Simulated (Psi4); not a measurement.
# CH4O (methanol) at B3LYP/6-31G(d) (spherical functions)

What is the vertical ionisation energy of CH4O (methanol) at B3LYP/6-31G* (spherical functions)? 

The calculation is run with Psi4 1.11.

**Experimental background.**

NIST CCCBDB quotes, for the gas: vertical ionisation energy 10.96 eV; dipole moment 1.7 D.

The results are compared with them further down.

## (1) Starting point

CH4O: 6 atoms, total charge 0, spin state singlet. As SMILES, `CO`. The coordinates come from a PBE0-D4/def2-TZVP relaxation.

Bond lengths: C1–O2 1.409 Å, C1–H3 1.090 Å, C1–H4 1.097 Å, C1–H5 1.097 Å, O2–H6 0.959 Å. Angles: C1–O2–H6 108.5°, O2–C1–H3 107.0°, O2–C1–H4 112.4°, O2–C1–H5 112.4°, H3–C1–H4 108.1°, H3–C1–H5 108.1°, H4–C1–H5 108.6°.

## (2) Energy and gradient at B3LYP/6-31G(d) (spherical functions)

File calc.inp:

```
memory 1600 mb

molecule {
  0 1
  C     -0.088400    -0.207400    -0.275700
  O     -0.165000     0.316500     1.030100
  H     -0.864700    -0.968400    -0.360900
  H      0.878800    -0.683600    -0.479200
  H     -0.272700     0.554400    -1.043400
  H      0.512100     0.988500     1.129100
  symmetry c1
  no_reorient
  no_com
}

set globals {
  basis 6-31G*
  puream true
  e_convergence 1e-09
  d_convergence 1e-08
  scf_type pk
  dft_radial_points 99
  dft_spherical_points 590
}

e, wfn = gradient("b3lyp", return_wfn=True)
oeprop(wfn, "MULLIKEN_CHARGES", "LOWDIN_CHARGES", "MAYER_INDICES", title="B3LYP")
```

Launch:

```
psi4 -i calc.inp -o calc.out -n 1
```

calc.out:

```text
[...]
  Running in c1 symmetry.
[...]
  Nuclear repulsion =   40.458002606553038
[...]
  Multiplicity = 1
[...]
  Nalpha       = 9
  Nbeta        = 9
[...]
    Number of basis functions: 36
[...]
   @RKS iter   1:  -115.54554646836486   -2.57394e-01   1.68760e-02 ADIIS/DIIS
[...]
   @RKS iter  10:  -115.71202454593262   -3.97904e-13   1.33137e-09 DIIS
[...]
    Orbital Energies [Eh]
    ---------------------
    Doubly Occupied:
       1A    -19.131177     2A    -10.215071     3A     -1.013803
       4A     -0.679552     5A     -0.504571     6A     -0.435613
       7A     -0.421036     8A     -0.327871     9A     -0.263561
[...]
  @RKS Final Energy:  -115.71202454593262
   => Energetics <=
    Nuclear Repulsion Energy =             40.4580026065530376
    One-Electron Energy =                -237.3263875801102358
    Two-Electron Energy =                  93.7247548113382010
    DFT Exchange-Correlation Energy =     -12.5683943837136276
    Empirical Dispersion Energy =           0.0000000000000000
    VV10 Nonlocal Energy =                  0.0000000000000000
    Total Energy =                       -115.7120245459326213
[...]
 Multipole Moments:
 ------------------------------------------------------------------------------------
     Multipole            Electronic (a.u.)      Nuclear  (a.u.)        Total (a.u.)
 ------------------------------------------------------------------------------------
 L = 1.  Multiply by 2.5417464519 to convert [e a0] to [Debye]
 Dipole X            :          3.4651242           -3.0177036            0.4474206
 Dipole Y            :         -2.0062124            2.2270422            0.2208298
 Dipole Z            :        -11.4453080           11.0212607           -0.4240473
 Magnitude           :                                                    0.6548031
[...]
  -Total Gradient:
     Atom            X                  Y                   Z
    ------   -----------------  -----------------  -----------------
       1       -0.000908324470    -0.000197957499     0.001402563025
       2        0.007986104586     0.004883232044    -0.005570143087
       3        0.001601930216     0.001457125819    -0.000042682219
       4       -0.002344866431     0.001426791028     0.001571183507
       5        0.000248190883    -0.001361476317     0.002846015848
       6       -0.006583050238    -0.006207949149    -0.000207389925
[...]
  Mulliken Charges: (a.u.)
   Center  Symbol    Alpha    Beta     Spin     Total
       1     C     3.09542  3.09542  0.00000 -0.19084
       2     O     4.31028  4.31028  0.00000 -0.62055
       3     H     0.42074  0.42074  0.00000  0.15852
       4     H     0.43638  0.43638  0.00000  0.12724
       5     H     0.43637  0.43637  0.00000  0.12727
       6     H     0.30082  0.30082  0.00000  0.39836
   Total alpha =  9.00000, Total beta =  9.00000, Total charge = -0.00000
  Lowdin Charges: (a.u.)
   Center  Symbol    Alpha    Beta     Spin     Total
[...]
```

Run time: 5.7 s. Hardware: 1 thread of Intel Xeon 6975P-C (Granite Rapids), shared host; peak memory 0.57 GiB.

## (3) The doublet cation: the energy at UB3LYP/6-31G(d) (spherical functions)

File job.json:

```json
{
 "schema_name": "qcschema_input",
 "schema_version": 1,
 "molecule": {
  "schema_name": "qcschema_molecule",
  "schema_version": 2,
  "symbols": ["C", "O", "H", "H", "H", "H"],
  "geometry": [-0.16705179, -0.3919292, -0.52099749, -0.31180481, 0.59809832, 1.94660688, -1.63404618, -1.83001078, -0.68200216, 1.66069132, -1.29181678, -0.90555676, -0.51532831, 1.04766416, -1.97174024, 0.96772875, 1.86799427, 2.13368977],
  "molecular_charge": 1,
  "molecular_multiplicity": 2,
  "fix_symmetry": "c1",
  "fix_com": true,
  "fix_orientation": true
 },
 "driver": "energy",
 "model": {
  "method": "b3lyp",
  "basis": "6-31G*"
 },
 "keywords": {
  "reference": "uks",
  "puream": true,
  "e_convergence": 1e-09,
  "d_convergence": 1e-08,
  "scf_type": "pk",
  "dft_radial_points": 99,
  "dft_spherical_points": 590,
  "maxiter": 200,
  "scf_properties": ["LOWDIN_CHARGES", "DIPOLE", "WIBERG_LOWDIN_INDICES"]
 }
}
```

Launch:

```
psi4 --qcschema job.json -n 1 --memory 1600MB
```

stdout:

```text
[...]
  Running in c1 symmetry.
[...]
  Nuclear repulsion =   40.458002640286594
[...]
  Multiplicity = 2
[...]
  Nalpha       = 9
  Nbeta        = 8
[...]
    Number of basis functions: 36
[...]
   @UKS iter   1:  -115.27599631407736    1.21557e-02   8.31150e-03 DIIS/ADIIS
[...]
   @UKS iter  12:  -115.32097534991112   -2.27374e-13   1.51432e-09 DIIS
[...]
   @S^2 Observed:                7.536613872E-01
[...]
    Orbital Energies [Eh]
    ---------------------
    Alpha Occupied:
       1A    -19.598417     2A    -10.529439     3A     -1.441022
       4A     -1.020904     5A     -0.874287     6A     -0.814921
       7A     -0.777410     8A     -0.677039     9A     -0.670444
    Alpha Virtual:
      10A     -0.213047    11A     -0.129281    12A     -0.105047
      13A     -0.091101    14A     -0.077316    15A      0.233091
      16A      0.276698    17A      0.282541    18A      0.463533
      19A      0.545819    20A      0.564387    21A      0.599601
      22A      0.609686    23A      0.670107    24A      0.735095
      25A      0.796134    26A      1.139003    27A      1.176255
[...]
  @UKS Final Energy:  -115.32097534991112
   => Energetics <=
    Nuclear Repulsion Energy =             40.4580026402865940
    One-Electron Energy =                -230.8358365984344971
    Two-Electron Energy =                  87.3056366844960792
    DFT Exchange-Correlation Energy =     -12.2487780762592955
    Empirical Dispersion Energy =           0.0000000000000000
    VV10 Nonlocal Energy =                  0.0000000000000000
    Total Energy =                       -115.3209753499111230
[...]
 Multipole Moments:
 ------------------------------------------------------------------------------------
     Multipole            Electronic (a.u.)      Nuclear  (a.u.)        Total (a.u.)
 ------------------------------------------------------------------------------------
 L = 1.  Multiply by 2.5417464519 to convert [e a0] to [Debye]
 Dipole X            :          3.4403833           -3.0177036            0.4226797
 Dipole Y            :         -1.7508927            2.2270422            0.4761496
 Dipole Z            :        -10.8370778           11.0212607            0.1841829
 Magnitude           :                                                    0.6627970
[...]
```

The result, in JSON:

```text
{
 "driver": "energy",
 "model": {
  "method": "b3lyp",
  "basis": "6-31G*"
 },
 "success": true,
 "return_result": -115.32097534991112,
 "properties": {
  "calcinfo_nbasis": 36,
  "calcinfo_nmo": 36,
  "calcinfo_nalpha": 9,
  "calcinfo_nbeta": 8,
  "calcinfo_natom": 6,
  "nuclear_repulsion_energy": 40.458002640286594,
  "return_energy": -115.32097534991112,
  "scf_one_electron_energy": -230.8358365984345,
  "scf_two_electron_energy": 87.30563668449608,
  "scf_xc_energy": -12.248778076259295,
  "scf_dipole_moment": [0.4226797065813077, 0.4761495500149078, 0.18418294295995885],
  "scf_total_energy": -115.32097534991112,
  "scf_iterations": 12
 }
}
```

Wall time 8.1 s (1 thread of Intel Xeon 6975P-C (Granite Rapids), shared host); peak memory 0.57 GiB.

## (4) Summary of results

Level: B3LYP/6-31G* (spherical functions).

```
                                          quantity          value
                        singlet CH4O: total energy  -115.71202 Eh
                       singlet CH4O: dipole moment         1.66 D
                         singlet CH4O: HOMO energy       -7.17 eV
                         singlet CH4O: LUMO energy        2.15 eV
                       singlet CH4O: HOMO–LUMO gap        9.33 eV
            singlet CH4O: largest force on an atom     0.560 eV/Å
                      doublet cation: total energy  -115.32098 Eh
doublet cation: HOMO energy (highest over α and β)      -17.95 eV
 doublet cation: LUMO energy (lowest over α and β)      -14.07 eV
                              doublet cation: ⟨S²⟩          0.754
vertical ionisation energy (to the doublet cation)      10.641 eV
```

Removing an electron at fixed nuclei costs 10.64 eV (245 kcal/mol). The largest force (singlet CH4O) is 0.56 eV/Å: the shape isn't a stationary point for this species at this level. −ε(HOMO) before ionisation, 7.17 eV, is 3.47 eV below this ionisation energy. The measured vertical value is 10.96 eV (NIST CCCBDB): this level is 0.32 eV (2.9 %) too low. At B3LYP/6-31G*: Experiment gives 1.70 D for the dipole moment (NIST CCCBDB), so the computed value is 0.04 D (2.1 %) too low.
